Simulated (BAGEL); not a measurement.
# HF/3-21G (density fitting with qzvpp-jkfit) run of C2H7N (dimethylamine)

What is the vertical singlet–triplet gap of C2H7N (dimethylamine) at HF/3-21G (density fitting with qzvpp-jkfit)? 

Program for the calculation: BAGEL 1.2.2.

**Experimental background.**

From NIST CCCBDB, for the gas: dipole moment 1.03 D.

How close the calculation comes is told below.

### 1 Starting point

C2H7N has 10 atoms, charge 0, and is taken as a singlet. As SMILES, `CNC`. The coordinates come from a PBE0-D4/def2-TZVP relaxation.

Bond lengths: C1–N2 1.445 Å, N2–C3 1.445 Å, C1–H4 1.092 Å, C1–H5 1.094 Å, C1–H6 1.104 Å, N2–H7 1.011 Å, C3–H8 1.094 Å, C3–H9 1.092 Å, C3–H10 1.104 Å. Some angles: C1–N2–C3 112.8°, C1–N2–H7 109.8°, C3–N2–H7 109.8°, N2–C1–H4 110.0°, N2–C1–H5 109.4°, N2–C1–H6 114.0°, N2–C3–H8 109.4°, N2–C3–H9 110.0°, N2–C3–H10 114.0°, H4–C1–H5 107.5°.

### 2 The energy at HF/3-21G (density fitting with qzvpp-jkfit)

calc.json

```json
{ "bagel" : [

{
  "title" : "molecule",
  "basis" : "3-21g",
  "df_basis" : "qzvpp-jkfit",
  "angstrom" : true,
  "geometry" : [
    { "atom" : "C", "xyz" : [      -0.856700,       0.407300,      -0.748800 ] },
    { "atom" : "N", "xyz" : [      -0.459900,      -0.174400,       0.512500 ] },
    { "atom" : "C", "xyz" : [       0.945800,      -0.503900,       0.558500 ] },
    { "atom" : "H", "xyz" : [      -1.910600,       0.690500,      -0.714000 ] },
    { "atom" : "H", "xyz" : [      -0.740700,      -0.334800,      -1.544500 ] },
    { "atom" : "H", "xyz" : [      -0.268400,       1.295100,      -1.038900 ] },
    { "atom" : "H", "xyz" : [      -0.689100,       0.456900,       1.268600 ] },
    { "atom" : "H", "xyz" : [       1.158300,      -1.294800,      -0.167100 ] },
    { "atom" : "H", "xyz" : [       1.207400,      -0.885700,       1.547500 ] },
    { "atom" : "H", "xyz" : [       1.613700,       0.343700,       0.326200 ] }
  ]
},

{
  "title" : "hf"
},

{
  "title" : "print",
  "file" : "orbitals.molden",
  "orbitals" : true
}

]}
```

Launch:

```sh
$ BAGEL_NUM_THREADS=1 BAGEL calc.json > calc.out
```

The log of the run:

```text
* using 1 threads per process

  ===============================================================
  ===============================================================

  *** Geometry ***

  { "atom" : "C", "xyz" : [     -1.618928,      0.769685,     -1.415027 ] },
  { "atom" : "N", "xyz" : [     -0.869085,     -0.329568,      0.968485 ] },
  { "atom" : "C", "xyz" : [      1.787303,     -0.952233,      1.055412 ] },
  { "atom" : "H", "xyz" : [     -3.610511,      1.304856,     -1.349264 ] },
  { "atom" : "H", "xyz" : [     -1.399720,     -0.632680,     -2.918682 ] },
  { "atom" : "H", "xyz" : [     -0.507202,      2.447384,     -1.963236 ] },
  { "atom" : "H", "xyz" : [     -1.302210,      0.863416,      2.397307 ] },
  { "atom" : "H", "xyz" : [      2.188870,     -2.446817,     -0.315773 ] },
  { "atom" : "H", "xyz" : [      2.281655,     -1.673730,      2.924351 ] },
  { "atom" : "H", "xyz" : [      3.049451,      0.649499,      0.616429 ] },

  Number of auxiliary basis functions:      353

  Since a DF basis is specified, we compute 2- and 3-index integrals:
    o Being stored without compression. Storage requirement is 0.005 GB

  Number of basis functions:       41
  Number of electrons      :       26

    * METHOD: MOLECULE                             0.07

  *** RHF ***

  === Nuclear Repulsion ===
    84.5200591769

      * DIIS with orbital gradients will be used.

  === RHF iteration (3-21g) ===
      0       -133.42501774          0.02265339           0.01
      1       -133.48301165          0.00811326           0.01
      2       -133.49211017          0.00233371           0.01
      3       -133.49284279          0.00032095           0.01
      4       -133.49286915          0.00011079           0.01
      5       -133.49287508          0.00002082           0.01
      6       -133.49287536          0.00000448           0.01
      7       -133.49287537          0.00000063           0.01
      8       -133.49287537          0.00000020           0.01
      9       -133.49287537          0.00000005           0.01
     10       -133.49287537          0.00000001           0.01
     11       -133.49287537          0.00000000           0.01
    * SCF iteration converged.

    * Permanent dipole moment:
           (   -0.241422,    -0.446398,     0.021757) a.u.

    * METHOD: HF                                   0.18

    * METHOD: PRINT                                0.00

  ===============================================================
```

It took 0.4 s on 1 thread of Arm Neoverse V2, shared host.

### 3 The triplet, same level

hf.json

```json
{ "bagel": [

{
  "title": "molecule",
  "basis": "3-21g",
  "df_basis": "qzvpp-jkfit",
  "angstrom": true,
  "geometry": [
    { "atom": "C", "xyz": [      -0.856700,       0.407300,      -0.748800 ] },
    { "atom": "N", "xyz": [      -0.459900,      -0.174400,       0.512500 ] },
    { "atom": "C", "xyz": [       0.945800,      -0.503900,       0.558500 ] },
    { "atom": "H", "xyz": [      -1.910600,       0.690500,      -0.714000 ] },
    { "atom": "H", "xyz": [      -0.740700,      -0.334800,      -1.544500 ] },
    { "atom": "H", "xyz": [      -0.268400,       1.295100,      -1.038900 ] },
    { "atom": "H", "xyz": [      -0.689100,       0.456900,       1.268600 ] },
    { "atom": "H", "xyz": [       1.158300,      -1.294800,      -0.167100 ] },
    { "atom": "H", "xyz": [       1.207400,      -0.885700,       1.547500 ] },
    { "atom": "H", "xyz": [       1.613700,       0.343700,       0.326200 ] }
  ]
},

{ "title": "uhf", "nopen": 2 },

{ "title": "print", "file": "orbitals.molden", "orbitals": true }

]}
```

Launch:

```sh
$ BAGEL_NUM_THREADS=1 BAGEL hf.json > hf.out
```

The log of the run:

```text
* using 1 threads per process

  ===============================================================
  ===============================================================

  *** Geometry ***

  { "atom" : "C", "xyz" : [     -1.618928,      0.769685,     -1.415027 ] },
  { "atom" : "N", "xyz" : [     -0.869085,     -0.329568,      0.968485 ] },
  { "atom" : "C", "xyz" : [      1.787303,     -0.952233,      1.055412 ] },
  { "atom" : "H", "xyz" : [     -3.610511,      1.304856,     -1.349264 ] },
  { "atom" : "H", "xyz" : [     -1.399720,     -0.632680,     -2.918682 ] },
  { "atom" : "H", "xyz" : [     -0.507202,      2.447384,     -1.963236 ] },
  { "atom" : "H", "xyz" : [     -1.302210,      0.863416,      2.397307 ] },
  { "atom" : "H", "xyz" : [      2.188870,     -2.446817,     -0.315773 ] },
  { "atom" : "H", "xyz" : [      2.281655,     -1.673730,      2.924351 ] },
  { "atom" : "H", "xyz" : [      3.049451,      0.649499,      0.616429 ] },

  Number of auxiliary basis functions:      353

  Since a DF basis is specified, we compute 2- and 3-index integrals:
    o Being stored without compression. Storage requirement is 0.005 GB

  Number of basis functions:       41
  Number of electrons      :       26

    * METHOD: MOLECULE                             0.07

  *** Open-shell HF ***

  === Nuclear Repulsion ===
    84.5200591769

      * DIIS with orbital gradients will be used.

  === UHF iteration (3-21g) ===
      0       -133.13556023          0.03428247           0.02
      1       -133.20004760          0.01075448           0.02
      2       -133.21460518          0.00574740           0.02
      3       -133.22017992          0.00314040           0.02
      4       -133.22521737          0.00166408           0.02
      5       -133.22683181          0.00100596           0.02
      6       -133.22815232          0.00062086           0.02
      7       -133.22869709          0.00019628           0.02
      8       -133.22873120          0.00014112           0.02
      9       -133.22874495          0.00007460           0.02
     10       -133.22874729          0.00004046           0.02
     11       -133.22874814          0.00000510           0.02
     12       -133.22874816          0.00000260           0.02
     13       -133.22874817          0.00000128           0.02
     14       -133.22874817          0.00000062           0.02
     15       -133.22874817          0.00000020           0.02
     16       -133.22874817          0.00000012           0.02
     17       -133.22874817          0.00000006           0.02
     18       -133.22874817          0.00000003           0.02
     19       -133.22874817          0.00000001           0.02
     20       -133.22874817          0.00000001           0.02
    * SCF iteration converged.

    * S^2 (UHF) is 2.0106

    * Permanent dipole moment:
           (   -0.636545,     0.499237,     1.225783) a.u.

    * METHOD: UHF                                  0.51

    * METHOD: PRINT                                0.00

  ===============================================================
```

Wall time 0.74 s (1 thread of Arm Neoverse V2, shared host).

### 4 What came out

At HF/3-21G (density fitting with qzvpp-jkfit):

| quantity | value |
| --- | --- |
| singlet: total energy | -133.49288 Eh |
| singlet: dipole moment | 1.29 D |
| singlet: HOMO energy | -9.59 eV |
| singlet: LUMO energy | 7.16 eV |
| singlet: HOMO–LUMO gap | 16.75 eV |
| triplet: total energy | -133.22875 Eh |
| triplet: dipole moment | 3.73 D |
| triplet: ⟨S²⟩ | 2.011 |
| vertical energy of the triplet above the singlet | 7.187 eV |

In words: At this shape the triplet lies 7.19 eV (693 kJ/mol) above the singlet. At HF/3-21G: Experiment gives 1.03 D for the dipole moment (NIST CCCBDB), so the computed value is 0.26 D (25 %) too high.
